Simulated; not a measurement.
**AlC₂ (doublet): B2PLYP, PBE-QIDH over a scan of the distance C1–Al2, cc-pVDZ**

Aim: run AlC₂ (doublet) with these functionals over a scan of the distance C1–Al2, and hold them against the top wave-function level at the same points.

The runs use an electronic-structure code, Gaussian basis; cc-pVDZ, all electrons in the functionals, frozen cores in the correlation of double hybrids and RPA.

The runs, in order: B2PLYP, PBE-QIDH, at 1.554 Å; 1.701 Å; 1.920 Å; 2.064 Å; 2.327 Å; 2.634 Å; 2.996 Å; 3.565 Å; 4.171 Å; 5.224 Å; 6.449 Å.

47 further runs of the same task are left out: 18 for a known fault of the program, 1 for a mislabelled method, 20 that didn't finish, 8 set aside as unsound or not needed.

**1. The geometry**

The geometry derives from a PBE0/def2-TZVP stationary point (not a proven minimum). One bond is set to the value named and the two fragments are kept rigid.

3 atoms, charge 0, spin multiplicity 2.

Atoms are counted from 1 here; the program's logs count them from 0.

Bond lengths: C1–Al2 1.920 Å, Al2–C3 1.920 Å. Angles: C1–Al2–C3 180.0°.

No dispersion term is added.

The geometry shown and the zero of energy belong to the point 1.920 Å. The yardstick, UCCSD(T), and other wave-function levels (R restricted, U unrestricted, valence and pair active spaces) come from earlier runs.

**2. B2PLYP, 1.554 Å**

in.yaml

```yaml
crystal:
  periodic: [false, false, false]
  atoms:
    - {symbol: C, position_ang: [0.000000, 0.000000, -1.676017]}
    - {symbol: Al, position_ang: [0.000000, 0.000000, -0.122017]}
    - {symbol: C, position_ang: [0.000000, 0.000000, 1.798033]}
basis:
  gaussian: {orbitals: cc-pVDZ}
magnetization: {spin_polarized: true, initial_magnetization: 1}
hamiltonian: {xc: {name: B2PLYP}}
correlation: {electrons: outside_noble_gas}
```

Launch:

```bash
$ dft run in.yaml --threads 1 --pin off --events-out ev --progress --plain --max-ram 2393MiB
```

Output:

```text
Functional definition: B2PLYP
  name "B2PLYP"
  cite "Grimme, J. Chem. Phys. 124, 034108 (2006) doi:10.1063/1.2148954"
  cite "Becke, Phys. Rev. A 38, 3098 (1988) doi:10.1103/PhysRevA.38.3098"
  cite "Lee, Yang & Parr, Phys. Rev. B 37, 785 (1988) doi:10.1103/PhysRevB.37.785"
  parameter a = 0.53
  parameter c = 0.27
  exchange = (1 - a)*b88_x + a*exact_x
  correlation = (1 - c)*lyp_c + c*(mp2_os + mp2_ss)
448 factors; integrals over basis functions are off by at most 8.0e-4 eV
mean field evaluation 1: about -8621.2152 eV, gradient 6.0e1 eV
mean field evaluation 2: about -8621.3291 eV, gradient 6.0e1 eV
mean field evaluation 4: about -8601.4630 eV, gradient 7.1e1 eV
mean field evaluation 8: about -8648.7381 eV, gradient 2.9e0 eV
mean field evaluation 16: about -8650.7886 eV, gradient 2.1e-1 eV
mean field evaluation 32: about -8650.7916 eV, gradient 3.3e-1 eV
mean field evaluation 64: about -8650.6946 eV, gradient 2.7e-3 eV
mean field evaluation 96: about -8650.7522 eV, gradient 6.0e-1 eV
mean field evaluation 128: about -8627.9598 eV, gradient 3.6e1 eV
mean field evaluation 160: about -8650.6913 eV, gradient 3.8e-1 eV
mean field -8650.79960017 eV, -317.9110215836 hartree, gradient 4.8e-6 eV, S^2 2.581554; 9 other end points of the search recorded, 0 dependent functions left out
7 core orbitals not correlated: weight in the atoms' cores, before any rotation towards them, 1.000 or more for the frozen orbitals, at most 0.000 for the correlated occupied ones
reference -8650.79972070 eV, -317.9110260131 hartree; 6, 5 occupied and 33, 34 virtual orbitals, 448 factors
second order -7.37198500 eV of doubles, -0.00000000 eV of singles
Total energy: -8652.79015665 eV, -317.9841731851 hartree
```

It took 4.3 s on 1 thread of AMD EPYC 9R45, shared host.

From the report: ⟨S²⟩ of the determinant 2.582 (pure doublet: 0.75). The determinant is far from a pure spin state, so its energy mixes those of several spin states (harmless only where they are near-degenerate, as at dissociation).

**3. B2PLYP, 1.701 Å**

in.yaml

```yaml
crystal:
  periodic: [false, false, false]
  atoms:
    - {symbol: C, position_ang: [0.000000, 0.000000, 1.774017]}
    - {symbol: Al, position_ang: [0.000000, 0.000000, 0.073017]}
    - {symbol: C, position_ang: [0.000000, 0.000000, -1.847033]}
basis:
  gaussian: {orbitals: cc-pVDZ}
magnetization: {spin_polarized: true, initial_magnetization: 1}
hamiltonian: {xc: {name: B2PLYP}}
correlation: {electrons: outside_noble_gas}
```

Launched as before.

Output, shortened:

```text
Functional definition: B2PLYP
  name "B2PLYP"
  cite "Grimme, J. Chem. Phys. 124, 034108 (2006) doi:10.1063/1.2148954"
  cite "Becke, Phys. Rev. A 38, 3098 (1988) doi:10.1103/PhysRevA.38.3098"
  cite "Lee, Yang & Parr, Phys. Rev. B 37, 785 (1988) doi:10.1103/PhysRevB.37.785"
[...]
448 factors; integrals over basis functions are off by at most 7.0e-4 eV
[...]
mean field -8652.14758042 eV, -317.9605589443 hartree, gradient 3.8e-6 eV, S^2 2.671913; 8 other end points of the search recorded, 0 dependent functions left out
7 core orbitals not correlated: weight in the atoms' cores, before any rotation towards them, 1.000 or more for the frozen orbitals, at most 0.000 for the correlated occupied ones
reference -8652.14770306 eV, -317.9605634512 hartree; 6, 5 occupied and 33, 34 virtual orbitals, 448 factors
second order -7.19764971 eV of doubles, -0.00000000 eV of singles
Total energy: -8654.09106849 eV, -318.0319808132 hartree
```

It took 3.3 s on 1 thread of AMD EPYC 9R45, shared host.

From the report: ⟨S²⟩ of the determinant 2.672 (pure doublet: 0.75). The determinant is far from a pure spin state, so its energy mixes those of several spin states (harmless only where they are near-degenerate, as at dissociation).

**4. B2PLYP, 1.920 Å**

in.yaml

```yaml
crystal:
  periodic: [false, false, false]
  atoms:
    - {symbol: C, position_ang: [0.000000, 0.000000, 1.920050]}
    - {symbol: Al, position_ang: [0.000000, 0.000000, 0.000000]}
    - {symbol: C, position_ang: [0.000000, 0.000000, -1.920050]}
basis:
  gaussian: {orbitals: cc-pVDZ}
magnetization: {spin_polarized: true, initial_magnetization: 1}
hamiltonian: {xc: {name: B2PLYP}}
correlation: {electrons: outside_noble_gas}
```

Launched as before.

Output, shortened:

```text
Functional definition: B2PLYP
  name "B2PLYP"
  cite "Grimme, J. Chem. Phys. 124, 034108 (2006) doi:10.1063/1.2148954"
  cite "Becke, Phys. Rev. A 38, 3098 (1988) doi:10.1103/PhysRevA.38.3098"
  cite "Lee, Yang & Parr, Phys. Rev. B 37, 785 (1988) doi:10.1103/PhysRevB.37.785"
[...]
448 factors; integrals over basis functions are off by at most 5.6e-4 eV
[...]
mean field -8652.71979981 eV, -317.9815876190 hartree, gradient 1.8e-6 eV, S^2 2.751875; 10 other end points of the search recorded, 0 dependent functions left out
7 core orbitals not correlated: weight in the atoms' cores, before any rotation towards them, 1.000 or more for the frozen orbitals, at most 0.000 for the correlated occupied ones
reference -8652.71992468 eV, -317.9815922078 hartree; 6, 5 occupied and 33, 34 virtual orbitals, 448 factors
second order -7.07024145 eV of doubles, -0.00000000 eV of singles
Total energy: -8654.62888987 eV, -318.0517453847 hartree
```

Wall time 3.9 s (1 thread of AMD EPYC 9R45, shared host).

From the report: ⟨S²⟩ of the determinant 2.752 (pure doublet: 0.75). The determinant is far from a pure spin state, so its energy mixes those of several spin states (harmless only where they are near-degenerate, as at dissociation).

**5. B2PLYP, 2.064 Å**

in.yaml

```yaml
crystal:
  periodic: [false, false, false]
  atoms:
    - {symbol: C, position_ang: [0.000000, 0.000000, 2.016017]}
    - {symbol: Al, position_ang: [0.000000, 0.000000, -0.047983]}
    - {symbol: C, position_ang: [0.000000, 0.000000, -1.968033]}
basis:
  gaussian: {orbitals: cc-pVDZ}
magnetization: {spin_polarized: true, initial_magnetization: 1}
hamiltonian: {xc: {name: B2PLYP}}
correlation: {electrons: outside_noble_gas}
```

Launched as before.

Output, shortened:

```text
Functional definition: B2PLYP
  name "B2PLYP"
  cite "Grimme, J. Chem. Phys. 124, 034108 (2006) doi:10.1063/1.2148954"
  cite "Becke, Phys. Rev. A 38, 3098 (1988) doi:10.1103/PhysRevA.38.3098"
  cite "Lee, Yang & Parr, Phys. Rev. B 37, 785 (1988) doi:10.1103/PhysRevB.37.785"
[...]
448 factors; integrals over basis functions are off by at most 5.7e-4 eV
[...]
mean field -8652.65686146 eV, -317.9792746773 hartree, gradient 1.5e-6 eV, S^2 2.774712; 16 other end points of the search recorded, 0 dependent functions left out
7 core orbitals not correlated: weight in the atoms' cores, before any rotation towards them, 1.000 or more for the frozen orbitals, at most 0.000 for the correlated occupied ones
reference -8652.65698503 eV, -317.9792792181 hartree; 6, 5 occupied and 33, 34 virtual orbitals, 448 factors
second order -7.02437461 eV of doubles, -0.00000000 eV of singles
Total energy: -8654.55356617 eV, -318.0489772897 hartree
```

It took 10 s on 1 thread of AMD EPYC 9R45, shared host.

From the report: ⟨S²⟩ of the determinant 2.775 (pure doublet: 0.75). The determinant is far from a pure spin state, so its energy mixes those of several spin states (harmless only where they are near-degenerate, as at dissociation).

From 1.920 Å: +1.7 kcal/mol.

**6. B2PLYP, 2.327 Å**

in.yaml

```yaml
crystal:
  periodic: [false, false, false]
  atoms:
    - {symbol: C, position_ang: [0.000000, 0.000000, 2.191350]}
    - {symbol: Al, position_ang: [0.000000, 0.000000, -0.135650]}
    - {symbol: C, position_ang: [0.000000, 0.000000, -2.055700]}
basis:
  gaussian: {orbitals: cc-pVDZ}
magnetization: {spin_polarized: true, initial_magnetization: 1}
hamiltonian: {xc: {name: B2PLYP}}
correlation: {electrons: outside_noble_gas}
```

The command is unchanged.

Output, shortened:

```text
Functional definition: B2PLYP
  name "B2PLYP"
  cite "Grimme, J. Chem. Phys. 124, 034108 (2006) doi:10.1063/1.2148954"
  cite "Becke, Phys. Rev. A 38, 3098 (1988) doi:10.1103/PhysRevA.38.3098"
  cite "Lee, Yang & Parr, Phys. Rev. B 37, 785 (1988) doi:10.1103/PhysRevB.37.785"
[...]
448 factors; integrals over basis functions are off by at most 5.9e-4 eV
[...]
mean field -8652.27964196 eV, -317.9654121164 hartree, gradient 1.2e-6 eV, S^2 2.778280; 10 other end points of the search recorded, 0 dependent functions left out
7 core orbitals not correlated: weight in the atoms' cores, before any rotation towards them, 1.000 or more for the frozen orbitals, at most 0.000 for the correlated occupied ones
reference -8652.27976399 eV, -317.9654166008 hartree; 6, 5 occupied and 33, 34 virtual orbitals, 448 factors
second order -6.72437003 eV of doubles, -0.00000000 eV of singles
Total energy: -8654.09534390 eV, -318.0321379318 hartree
```

Wall time 5.5 s (1 thread of AMD EPYC 9R45, shared host).

From the report: ⟨S²⟩ of the determinant 2.778 (pure doublet: 0.75). The determinant is far from a pure spin state, so its energy mixes those of several spin states (harmless only where they are near-degenerate, as at dissociation).

From 1.920 Å: +12.3 kcal/mol.

**7. B2PLYP, 2.634 Å**

in.yaml

```yaml
crystal:
  periodic: [false, false, false]
  atoms:
    - {symbol: C, position_ang: [0.000000, 0.000000, 2.396017]}
    - {symbol: Al, position_ang: [0.000000, 0.000000, -0.237983]}
    - {symbol: C, position_ang: [0.000000, 0.000000, -2.158033]}
basis:
  gaussian: {orbitals: cc-pVDZ}
magnetization: {spin_polarized: true, initial_magnetization: 1}
hamiltonian: {xc: {name: B2PLYP}}
correlation: {electrons: outside_noble_gas}
```

Same command.

Output, shortened:

```text
Functional definition: B2PLYP
  name "B2PLYP"
  cite "Grimme, J. Chem. Phys. 124, 034108 (2006) doi:10.1063/1.2148954"
  cite "Becke, Phys. Rev. A 38, 3098 (1988) doi:10.1103/PhysRevA.38.3098"
  cite "Lee, Yang & Parr, Phys. Rev. B 37, 785 (1988) doi:10.1103/PhysRevB.37.785"
[...]
448 factors; integrals over basis functions are off by at most 6.1e-4 eV
[...]
mean field -8651.90866432 eV, -317.9517789394 hartree, gradient 1.5e-6 eV, S^2 2.762440; 10 other end points of the search recorded, 0 dependent functions left out
7 core orbitals not correlated: weight in the atoms' cores, before any rotation towards them, 1.000 or more for the frozen orbitals, at most 0.000 for the correlated occupied ones
reference -8651.90879100 eV, -317.9517835950 hartree; 6, 5 occupied and 33, 34 virtual orbitals, 448 factors
second order -6.23431896 eV of doubles, -0.00000000 eV of singles
Total energy: -8653.59205712 eV, -318.0136424838 hartree
```

It took 4 s on 1 thread of AMD EPYC 9R45, shared host.

From the report: ⟨S²⟩ of the determinant 2.762 (pure doublet: 0.75). The determinant is far from a pure spin state, so its energy mixes those of several spin states (harmless only where they are near-degenerate, as at dissociation).

From 1.920 Å: +23.9 kcal/mol.

**8. B2PLYP, 2.996 Å**

in.yaml

```yaml
crystal:
  periodic: [false, false, false]
  atoms:
    - {symbol: C, position_ang: [0.000000, 0.000000, 2.637350]}
    - {symbol: Al, position_ang: [0.000000, 0.000000, -0.358650]}
    - {symbol: C, position_ang: [0.000000, 0.000000, -2.278700]}
basis:
  gaussian: {orbitals: cc-pVDZ}
magnetization: {spin_polarized: true, initial_magnetization: 1}
hamiltonian: {xc: {name: B2PLYP}}
correlation: {electrons: outside_noble_gas}
```

The command is unchanged.

Output, shortened:

```text
Functional definition: B2PLYP
  name "B2PLYP"
  cite "Grimme, J. Chem. Phys. 124, 034108 (2006) doi:10.1063/1.2148954"
  cite "Becke, Phys. Rev. A 38, 3098 (1988) doi:10.1103/PhysRevA.38.3098"
  cite "Lee, Yang & Parr, Phys. Rev. B 37, 785 (1988) doi:10.1103/PhysRevB.37.785"
[...]
448 factors; integrals over basis functions are off by at most 6.1e-4 eV
[...]
mean field -8651.67062770 eV, -317.9430312549 hartree, gradient 1.8e-6 eV, S^2 2.759988; 6 other end points of the search recorded, 0 dependent functions left out
7 core orbitals not correlated: weight in the atoms' cores, before any rotation towards them, 1.000 or more for the frozen orbitals, at most 0.000 for the correlated occupied ones
reference -8651.67075639 eV, -317.9430359841 hartree; 6, 5 occupied and 33, 34 virtual orbitals, 448 factors
second order -5.88945777 eV of doubles, -0.00000000 eV of singles
Total energy: -8653.26090998 eV, -318.0014730510 hartree
```

It took 3.9 s on 1 thread of AMD EPYC 9R45, shared host.

From the report: ⟨S²⟩ of the determinant 2.760 (pure doublet: 0.75). The determinant is far from a pure spin state, so its energy mixes those of several spin states (harmless only where they are near-degenerate, as at dissociation).

From 1.920 Å: +31.5 kcal/mol.

**9. B2PLYP, 3.565 Å**

in.yaml

```yaml
crystal:
  periodic: [false, false, false]
  atoms:
    - {symbol: C, position_ang: [0.000000, 0.000000, 3.016683]}
    - {symbol: Al, position_ang: [0.000000, 0.000000, -0.548317]}
    - {symbol: C, position_ang: [0.000000, 0.000000, -2.468367]}
basis:
  gaussian: {orbitals: cc-pVDZ}
magnetization: {spin_polarized: true, initial_magnetization: 1}
hamiltonian: {xc: {name: B2PLYP}}
correlation: {electrons: outside_noble_gas}
```

Same command.

Output, shortened:

```text
Functional definition: B2PLYP
  name "B2PLYP"
  cite "Grimme, J. Chem. Phys. 124, 034108 (2006) doi:10.1063/1.2148954"
  cite "Becke, Phys. Rev. A 38, 3098 (1988) doi:10.1103/PhysRevA.38.3098"
  cite "Lee, Yang & Parr, Phys. Rev. B 37, 785 (1988) doi:10.1103/PhysRevB.37.785"
[...]
448 factors; integrals over basis functions are off by at most 6.2e-4 eV
[...]
mean field -8651.51298966 eV, -317.9372381641 hartree, gradient 7.5e-6 eV, S^2 2.759855; 7 other end points of the search recorded, 0 dependent functions left out
7 core orbitals not correlated: weight in the atoms' cores, before any rotation towards them, 1.000 or more for the frozen orbitals, at most 0.000 for the correlated occupied ones
reference -8651.51311980 eV, -317.9372429465 hartree; 6, 5 occupied and 33, 34 virtual orbitals, 448 factors
second order -5.69060765 eV of doubles, -0.00000000 eV of singles
Total energy: -8653.04958387 eV, -317.9937069595 hartree
```

Run time: 6.5 s. Hardware: 1 thread of AMD EPYC 9R45, shared host.

From the report: ⟨S²⟩ of the determinant 2.760 (pure doublet: 0.75). The determinant is far from a pure spin state, so its energy mixes those of several spin states (harmless only where they are near-degenerate, as at dissociation).

From 1.920 Å: +36.4 kcal/mol.

**10. B2PLYP, 4.171 Å**

in.yaml

```yaml
crystal:
  periodic: [false, false, false]
  atoms:
    - {symbol: C, position_ang: [0.000000, 0.000000, 3.420683]}
    - {symbol: Al, position_ang: [0.000000, 0.000000, -0.750317]}
    - {symbol: C, position_ang: [0.000000, 0.000000, -2.670367]}
basis:
  gaussian: {orbitals: cc-pVDZ}
magnetization: {spin_polarized: true, initial_magnetization: 1}
hamiltonian: {xc: {name: B2PLYP}}
correlation: {electrons: outside_noble_gas}
```

Launched as before.

Output, shortened:

```text
Functional definition: B2PLYP
  name "B2PLYP"
  cite "Grimme, J. Chem. Phys. 124, 034108 (2006) doi:10.1063/1.2148954"
  cite "Becke, Phys. Rev. A 38, 3098 (1988) doi:10.1103/PhysRevA.38.3098"
  cite "Lee, Yang & Parr, Phys. Rev. B 37, 785 (1988) doi:10.1103/PhysRevB.37.785"
[...]
448 factors; integrals over basis functions are off by at most 6.2e-4 eV
[...]
mean field -8651.45714598 eV, -317.9351859466 hartree, gradient 1.2e-8 eV, S^2 2.759875; 5 other end points of the search recorded, 0 dependent functions left out
7 core orbitals not correlated: weight in the atoms' cores, before any rotation towards them, 1.000 or more for the frozen orbitals, at most 0.000 for the correlated occupied ones
reference -8651.45728220 eV, -317.9351909525 hartree; 6, 5 occupied and 33, 34 virtual orbitals, 448 factors
second order -5.63555575 eV of doubles, -0.00000000 eV of singles
Total energy: -8652.97888225 eV, -317.9911087230 hartree
```

Run time: 5.5 s. Hardware: 1 thread of AMD EPYC 9R45, shared host.

From the report: ⟨S²⟩ of the determinant 2.760 (pure doublet: 0.75). The determinant is far from a pure spin state, so its energy mixes those of several spin states (harmless only where they are near-degenerate, as at dissociation).

From 1.920 Å: +38.1 kcal/mol.

**11. B2PLYP, 5.224 Å**

in.yaml

```yaml
crystal:
  periodic: [false, false, false]
  atoms:
    - {symbol: C, position_ang: [0.000000, 0.000000, 4.122683]}
    - {symbol: Al, position_ang: [0.000000, 0.000000, -1.101317]}
    - {symbol: C, position_ang: [0.000000, 0.000000, -3.021367]}
basis:
  gaussian: {orbitals: cc-pVDZ}
magnetization: {spin_polarized: true, initial_magnetization: 1}
hamiltonian: {xc: {name: B2PLYP}}
correlation: {electrons: outside_noble_gas}
```

Launched as before.

Output, shortened:

```text
Functional definition: B2PLYP
  name "B2PLYP"
  cite "Grimme, J. Chem. Phys. 124, 034108 (2006) doi:10.1063/1.2148954"
  cite "Becke, Phys. Rev. A 38, 3098 (1988) doi:10.1103/PhysRevA.38.3098"
  cite "Lee, Yang & Parr, Phys. Rev. B 37, 785 (1988) doi:10.1103/PhysRevB.37.785"
[...]
448 factors; integrals over basis functions are off by at most 6.2e-4 eV
[...]
mean field -8651.43408232 eV, -317.9343383727 hartree, gradient 3.7e-10 eV, S^2 2.759694; 10 other end points of the search recorded, 0 dependent functions left out
7 core orbitals not correlated: weight in the atoms' cores, before any rotation towards them, 1.000 or more for the frozen orbitals, at most 0.000 for the correlated occupied ones
reference -8651.43422275 eV, -317.9343435332 hartree; 6, 5 occupied and 33, 34 virtual orbitals, 448 factors
second order -5.61900523 eV of doubles, -0.00000000 eV of singles
Total energy: -8652.95135416 eV, -317.9900970842 hartree
```

Wall time 14 s (1 thread of AMD EPYC 9R45, shared host).

From the report: ⟨S²⟩ of the determinant 2.760 (pure doublet: 0.75). The determinant is far from a pure spin state, so its energy mixes those of several spin states (harmless only where they are near-degenerate, as at dissociation).

From 1.920 Å: +38.7 kcal/mol.

**12. B2PLYP, 6.449 Å**

in.yaml

```yaml
crystal:
  periodic: [false, false, false]
  atoms:
    - {symbol: C, position_ang: [0.000000, 0.000000, 4.939350]}
    - {symbol: Al, position_ang: [0.000000, 0.000000, -1.509650]}
    - {symbol: C, position_ang: [0.000000, 0.000000, -3.429700]}
basis:
  gaussian: {orbitals: cc-pVDZ}
magnetization: {spin_polarized: true, initial_magnetization: 1}
hamiltonian: {xc: {name: B2PLYP}}
correlation: {electrons: outside_noble_gas}
```

The command is unchanged.

Output, shortened:

```text
Functional definition: B2PLYP
  name "B2PLYP"
  cite "Grimme, J. Chem. Phys. 124, 034108 (2006) doi:10.1063/1.2148954"
  cite "Becke, Phys. Rev. A 38, 3098 (1988) doi:10.1103/PhysRevA.38.3098"
  cite "Lee, Yang & Parr, Phys. Rev. B 37, 785 (1988) doi:10.1103/PhysRevB.37.785"
[...]
448 factors; integrals over basis functions are off by at most 6.2e-4 eV
[...]
mean field -8651.43087204 eV, -317.9342203970 hartree, gradient 1.1e-6 eV, S^2 2.759649; 8 other end points of the search recorded, 0 dependent functions left out
7 core orbitals not correlated: weight in the atoms' cores, before any rotation towards them, 1.000 or more for the frozen orbitals, at most 0.000 for the correlated occupied ones
reference -8651.43101943 eV, -317.9342258133 hartree; 6, 5 occupied and 33, 34 virtual orbitals, 448 factors
second order -5.61766876 eV of doubles, -0.00000000 eV of singles
Total energy: -8652.94778999 eV, -317.9899661034 hartree
```

Wall time 9 s (1 thread of AMD EPYC 9R45, shared host).

From the report: ⟨S²⟩ of the determinant 2.760 (pure doublet: 0.75). The determinant is far from a pure spin state, so its energy mixes those of several spin states (harmless only where they are near-degenerate, as at dissociation).

From 1.920 Å: +38.8 kcal/mol.

(Continued in part 2 of 2.)
